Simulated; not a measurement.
# AlH₃O (triplet): correlated methods under varied settings at distance Al1–H4 along a hydrogen transfer = 1.586 Å

Aim: run AlH₃O (triplet) at one geometry under a spread of methods and options, and see what each costs and gives.

Program: an electronic-structure code, Gaussian basis. Level of theory: the settings change from run to run. These are calculated values, not measurements.

13 further runs of the same task are left out: 9 for a known fault of the program, 4 that didn't finish.

**1. What is computed**

The geometry derives from fragments relaxed apart (PBE0/def2-TZVP) and kept rigid, so it is no stationary point. A hydrogen atom is moved between rigid fragments.

5 atoms, charge 0, spin multiplicity 3.

Atoms are counted from 1 here; the program's logs count them from 0.

Bond lengths: Al1–H2 1.586 Å, Al1–H3 1.586 Å, Al1–H4 1.586 Å. Angles: H2–Al1–H3 120.0°, H2–Al1–H4 120.0°, H3–Al1–H4 120.0°.

Geometry (Å):

```
atom    x (Å)    y (Å)   z (Å)
 Al1  -1.1550   0.0000  0.0000
  H2  -1.9479   1.3734  0.0000
  H3  -1.9479  -1.3734  0.0000
  H4   0.4309   0.0000  0.0000
  O5   2.1660   0.0000  0.0000
```

**2. MP2 on UHF/6-31G***

The input, in.yaml:

```yaml
crystal:
  periodic: [false, false, false]
  atoms:
    - {symbol: Al, position_ang: [-1.154968, 0.000000, 0.000000]}
    - {symbol: H, position_ang: [-1.947891, 1.373384, 0.000000]}
    - {symbol: H, position_ang: [-1.947891, -1.373384, 0.000000]}
    - {symbol: H, position_ang: [0.430880, 0.000000, 0.000000]}
    - {symbol: O, position_ang: [2.166032, 0.000000, 0.000000]}
basis:
  gaussian: {orbitals: "6-31G*"}
magnetization: {spin_polarized: true, initial_magnetization: 2}
correlation: {method: mp2, electrons: outside_noble_gas}
accuracy: high
scf: {lower_state_search: off}
```

The run is started by

```console
$ dft run in.yaml --threads 1 --pin off --events-out ev --progress --plain --max-ram 2393MiB
```

The log of the run:

```text
Functional definition: HF
  name "HF"
  cite "Fock, Z. Phys. 61, 126 (1930) doi:10.1007/BF01340294"
  parent pbe
  exchange = exact_x
  correlation = 0
these checks for a lower state are left out or cut short: stability, starts, cluster_reference, orbital_swaps, neighbouring_geometries, increment
730 factors; integrals over basis functions are off by at most 4.8e-9 eV
mean field evaluation 1: about -8660.6472 eV, gradient 1.4e1 eV
mean field evaluation 2: about -8660.6736 eV, gradient 1.4e1 eV
mean field evaluation 4: about -8663.3944 eV, gradient 3.7e0 eV
mean field evaluation 8: about -8663.7191 eV, gradient 1.3e-1 eV
mean field evaluation 16: about -8663.7195 eV, gradient 2.8e-8 eV
mean field -8663.71949919 eV, -318.3858191152 hartree, gradient 2.8e-8 eV, S^2 2.010984; 0 other end points of the search recorded, 0 dependent functions left out
6 core orbitals not correlated: weight in the atoms' cores, before any rotation towards them, 1.000 or more for the frozen orbitals, at most 0.000 for the correlated occupied ones
reference -8663.71949919 eV, -318.3858191152 hartree; 7, 5 occupied and 27, 29 virtual orbitals, 730 factors
second order -4.21681969 eV of doubles, -0.00000000 eV of singles
Total energy: -8667.93631888 eV, -318.5407843804 hartree
Checks for a lower state left out: stability, starts, cluster_reference, orbital_swaps, neighbouring_geometries, increment
```

Run time: 0.39 s. Hardware: 1 thread of Arm Neoverse V1, shared host.

From the report: ⟨S²⟩ of the determinant 2.011 (pure triplet: 2.00).

**3. CASSCF(10,6)/STO-3G**

Changes to in.yaml since step 2:

```diff
@@ -9,6 +9,5 @@
 basis:
-  gaussian: {orbitals: "6-31G*"}
-magnetization: {spin_polarized: true, initial_magnetization: 2}
-correlation: {method: mp2, electrons: outside_noble_gas}
-accuracy: high
-scf: {lower_state_search: off}
+  gaussian: {orbitals: STO-3G}
+magnetization: {spin_polarized: false, initial_magnetization: 2}
+correlation: {active_space: {window: {electrons: 10, orbitals: 6}}}
+output: {forces: true}
```

The command is unchanged.

The log of the run, shortened:

```text
Functional definition: HF
  name "HF"
  cite "Fock, Z. Phys. 61, 126 (1930) doi:10.1007/BF01340294"
  parent pbe
[...]
195 factors; integrals over basis functions are off by at most 2.4e-5 eV
[...]
mean field -8558.10724826 eV, -314.5046404803 hartree, gradient 1.0e-6 eV, S^2 2.000000; 14 other end points of the search recorded, 0 dependent functions left out
reference -8558.10724826 eV, -314.5046404803 hartree; 13, 11 occupied and 4, 6 virtual orbitals, 195 factors
state -8558.10724897 eV, -314.5046405063 hartree
[...]
Total energy: -8558.10724897 eV, -314.5046405063 hartree
Atom 0 at    -1.154968     0.000000     0.000000 Å, force    -0.220545     0.000000     0.000000 eV/Å
Atom 1 at    -1.947891     1.373384     0.000000 Å, force     1.189881    -2.083102     0.000000 eV/Å
Atom 2 at    -1.947891    -1.373384     0.000000 Å, force     1.189881     2.083102    -0.000000 eV/Å
Atom 3 at     0.430880     0.000000     0.000000 Å, force    -3.447748    -0.000000    -0.000000 eV/Å
Atom 4 at     2.166032     0.000000     0.000000 Å, force     1.288532     0.000000    -0.000000 eV/Å
Dipole moment:    -0.004349    -0.000000    -0.000000 e Å
```

Run time: 0.42 s. Hardware: 1 thread of Arm Neoverse V1, shared host.

From the report: 36 determinants; active occupations 2.00, 2.00, 2.00, 2.00, 1.00, 1.00. With so small a space the active step adds no correlation: the energy is the mean field's.

**4. CISD/def2-SVPD**

Changes to in.yaml since step 3:

```diff
@@ -9,5 +9,6 @@
 basis:
-  gaussian: {orbitals: STO-3G}
+  gaussian: {orbitals: def2-SVPD}
 magnetization: {spin_polarized: false, initial_magnetization: 2}
-correlation: {active_space: {window: {electrons: 10, orbitals: 6}}}
+correlation: {active_space: {ras: {orbitals: [5, 2, 58], electrons: 12, max_holes: 2, max_particles: 2}, fixed_orbitals: true}}
+scf: {lower_state_search: off}
 output: {forces: true}
```

Launched as before.

The log of the run, shortened:

```text
Functional definition: HF
  name "HF"
  cite "Fock, Z. Phys. 61, 126 (1930) doi:10.1007/BF01340294"
  parent pbe
[...]
670 factors; integrals over basis functions are off by at most 1.0e-3 eV
[...]
mean field -8660.32249851 eV, -318.2609816430 hartree, gradient 2.0e-6 eV, S^2 2.000000; 0 other end points of the search recorded, 0 dependent functions left out
reference -8660.32249851 eV, -318.2609816430 hartree; 13, 11 occupied and 58, 60 virtual orbitals, 670 factors
state -8666.53925253 eV, -318.4894431391 hartree
[...]
Total energy: -8666.53925253 eV, -318.4894431391 hartree
Atom 0 at    -1.154968     0.000000     0.000000 Å, force    -0.318031     0.000000     0.000000 eV/Å
Atom 1 at    -1.947891     1.373384     0.000000 Å, force     0.083182    -0.080000     0.000000 eV/Å
Atom 2 at    -1.947891    -1.373384     0.000000 Å, force     0.083182     0.080000    -0.000000 eV/Å
Atom 3 at     0.430880     0.000000     0.000000 Å, force    -0.435283    -0.000000    -0.000000 eV/Å
Atom 4 at     2.166032     0.000000     0.000000 Å, force     0.586950    -0.000000     0.000000 eV/Å
Dipole moment:    -0.123594    -0.000000     0.000000 e Å
Checks for a lower state left out: starts, cluster_reference, orbital_swaps, neighbouring_geometries, increment
```

Run time: 33 s. Hardware: 1 thread of Arm Neoverse V1, shared host; peak memory 0.56 GiB.

From the report: 193,322 determinants.

**5. The runs in one table**

```
              level         correlated  functions  energy (eV)    time
  MP2 on UHF/6-31G*  outside noble gas         40   -8667.9363  0.39 s
CASSCF(10,6)/STO-3G                            17   -8558.1072  0.42 s
     CISD/def2-SVPD  outside noble gas         71   -8666.5393    33 s
```

**6. What came out**

| quantity | value |
| --- | --- |
| runs | 3 |
| quickest | MP2 on UHF/6-31G*, 0.39 s |
| slowest | CISD/def2-SVPD, 33 s |

What this shows: Total energies in different bases, with other cores or another treatment of relativity can't be set against each other. CISD/def2-SVPD took 85 times as long as MP2 on UHF/6-31G*; the jobs differ in more than the method.
